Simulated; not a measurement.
ZrSi2 in space group Cmcm (No. 63; Si on 4c, Si on 4c, Zr on 4c), PBEsol (plane waves, PAW), all energies at zero smearing, with the estimated change up to a 700 eV cutoff added, with one set of potentials and settings (totals compare only within such a set). Cell of 6 atoms (4 Si, 2 Zr): -10747.808 eV.

| element | reference phase | E (eV/atom) |
|---|---|---|
| Si | Fd-3m, 2 atoms in the cell | -621.4920 |
| Zr | P6/mmm, 3 atoms in the cell | -4128.6456 |

Formation energy per atom, worked out: (-10747.808 − 4×(-621.4920) − 2×(-4128.6456))/6 = -0.758 eV/atom (-73 kJ per mol of atoms), at 0 K, without zero-point energy or fitted corrections.

Measured, for comparison: ΔH_f (eV/atom) -0.62 [room temperature; 298 K; as given in Amanda Wang, Ryan Kingsbury, Matthew McDermott et al., Scientific Reports (2021), doi:10.1038/s41598-021-94550-5] against -0.76. The calculation is for a static lattice.

The PBEsol relaxation kept the symmetry of its start. The run is not spin-polarised. The references are the lowest solids computed at this level, not always the standard phases.

Potentials: the later of the program's two PAW sets.
